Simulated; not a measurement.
Reaction: C3H3N (SMILES N#CC=C) → C2H3 (SMILES C=[CH], doublet) + CN (SMILES [C]#N, doublet) (the C-C bond breaks)
Each species at its own B3LYP-D3(BJ)/def2-TZVP minimum.

Total energies in hartree. Radicals and triplets start from unrestricted determinants; spin-orbit coupling is neglected. Cores are frozen in correlated methods. No relativity. The restricted determinant of C3H3N (C=CC#N, singlet) is unstable towards broken spin symmetry in at least one set run. The UHF reference of C2H3 ([CH]=C, doublet) is spin-contaminated (<S^2> up to 0.19 over the pure value in the sets run). The UHF reference of CN ([C]#N, doublet) is spin-contaminated (<S^2> up to 0.37 over the pure value in the sets run).

```tsv
species	HF/cc-pVTZ	CCSD(T)/cc-pVTZ	HF/cc-pVQZ	CCSD(T)/cc-pVQZ	CCSD(T)/cc-pVDZ	CCSDT(Q)/cc-pVDZ
1: C3H3N (SMILES C(#N)C=C)	-169.82637	-170.53291	-169.83740	-170.58084	-170.37013	-170.37296
2: C2H3 (SMILES [CH]=C, doublet)	-77.41972	-77.75200	-77.42479	-77.77372	-77.67385	-77.67568
3: CN (SMILES [C]#N, doublet)	-92.23520	-92.56541	-92.24165	-92.58980	-92.48814	-92.49250
```

Work out the bond dissociation energy (enthalpy at 298 K, B3LYP-D3(BJ) rigid-rotor harmonic-oscillator terms) in kcal/mol: take Hartree-Fock from cc-pVQZ, extrapolate the CCSD(T) correlation energy as X^-3 (X = 3, 4), and add CCSDT(Q) - CCSD(T) in cc-pVDZ. The further terms named in the bracket sum to -0.00713 hartree. 1 hartree = 627.51 kcal/mol.


Species 1: correlation (64·(-0.74344) - 27·(-0.70654))/37 = -0.77037; step -0.00283; E1 = -169.83740 + (-0.77037) + (-0.00283) = -170.61060
Species 2: correlation (64·(-0.34893) - 27·(-0.33228))/37 = -0.36108; step -0.00183; E2 = -77.42479 + (-0.36108) + (-0.00183) = -77.78770
Species 3: correlation (64·(-0.34815) - 27·(-0.33021))/37 = -0.36124; step -0.00436; E3 = -92.24165 + (-0.36124) + (-0.00436) = -92.60725
-1·E1 +1·E2 +1·E3 -0.00713 = 0.20852 hartree = 130.8 kcal/mol. From measured enthalpies of formation at 298 K: 133.3 kcal/mol (G2/97 table in ASE (Curtiss et al.)). The calculations leave out spin-orbit terms. The composite differs from it by -2.5 kcal/mol; core, relativistic and spin-orbit terms are not in it.
